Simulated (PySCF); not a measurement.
# NH3 (ammonia): M06-2X/6-31G

What is the vertical ionisation energy of NH3 (ammonia) at M06-2X/6-31G? Input form: a Python script.

The results are computed with PySCF 2.14.0.

5 further runs of the same task are left out: 5 set aside as unsound or not needed.

**Measured values to compare with.**

From NIST CCCBDB, for the gas: vertical ionisation energy 10.82 eV; dipole moment 1.47 D.

How close the calculation comes is told below.

**1. Starting point**

NH3: 4 atoms, total charge 0, spin state singlet. As SMILES, `N`. The coordinates come from a PBE0-D4/def2-TZVP relaxation.

Bond lengths: N1–H2 1.013 Å, N1–H3 1.013 Å, N1–H4 1.013 Å. Angles: H2–N1–H3 107.1°, H2–N1–H4 107.1°, H3–N1–H4 107.1°.

**2. The energy at M06-2X/6-31G**

job.py

```python
from pyscf import gto, dft

system = gto.M(
    atom='''
N       -0.069910       0.249470       0.110930
H        0.490470      -0.301820       0.749180
H       -0.887480      -0.301940      -0.118910
H        0.466920       0.354280      -0.741200
''',
    charge=0,
    verbose=3,
    spin=0,
    max_memory=1860,
    basis='6-31g',
)

mf = dft.RKS(system)
mf.xc = 'm06-2x'
mf.grids.level = 5
mf.conv_tol = 1e-10
mf.kernel()
if not mf.converged:
    mf = mf.newton().run(mf.mo_coeff, mf.mo_occ)

etot = mf.e_tot
print('E = %.10f Eh' % etot)
```

Command:

```
$ OMP_NUM_THREADS=1 python job.py
```

The log of the run:

```text
converged SCF energy = -56.4934074472922
E = -56.4934074473 Eh
```

Wall time 2 s (1 thread of Arm Neoverse V1, shared host); peak memory 0.17 GiB.

**3. The doublet cation**

input.py

```python
from pyscf import gto, dft

mol = gto.M(
    atom=[
    ('N', (-0.069910, 0.249470, 0.110930)),
    ('H', (0.490470, -0.301820, 0.749180)),
    ('H', (-0.887480, -0.301940, -0.118910)),
    ('H', (0.466920, 0.354280, -0.741200)),
],
    max_memory=1860,
    verbose=3,
    spin=1,
    charge=1,
    basis='6-31g',
)

mf = dft.UKS(mol)
mf.xc = 'm06-2x'
mf.conv_tol = 1e-10
mf.grids.level = 5
mf.kernel()
if not mf.converged:
    mf = mf.newton().run(mf.mo_coeff, mf.mo_occ)

e_final = mf.e_tot
print(f'total energy: {e_final:.8f} hartree')
```

Command:

```
$ OMP_NUM_THREADS=1 python input.py
```

The log of the run:

```text
converged SCF energy = -56.1098169609474  <S^2> = 0.7528572  2S+1 = 2.0028552
total energy: -56.10981696 hartree
```

Wall time 3.6 s (1 thread of Arm Neoverse V1, shared host); peak memory 0.19 GiB.

**4. Results**

At M06-2X/6-31G:

| quantity | value |
| --- | --- |
| singlet NH3: total energy | -56.49341 Eh |
| singlet NH3: dipole moment | 2.28 D |
| singlet NH3: HOMO energy | -8.41 eV |
| singlet NH3: LUMO energy | 3.44 eV |
| singlet NH3: HOMO–LUMO gap | 11.84 eV |
| doublet cation: total energy | -56.10982 Eh |
| doublet cation: HOMO energy (highest over α and β) | -22.56 eV |
| doublet cation: LUMO energy (lowest over α and β) | -12.06 eV |
| doublet cation: ⟨S²⟩ | 0.753 |
| vertical ionisation energy (to the doublet cation) | 10.438 eV |

What this shows: The vertical ionisation energy comes to 10.44 eV (241 kcal/mol). −ε(HOMO) before ionisation, 8.41 eV, is 2.03 eV below this ionisation energy. The measured vertical value is 10.82 eV (NIST CCCBDB): this level is 0.38 eV (4 %) too low. At M06-2X/6-31G: The measured dipole moment is 1.47 D (NIST CCCBDB); the computed value is 0.81 D (55 %) too high. Mulliken charges (doublet cation) run from -0.39 on N1 to +0.46 on H2; they depend strongly on the basis.
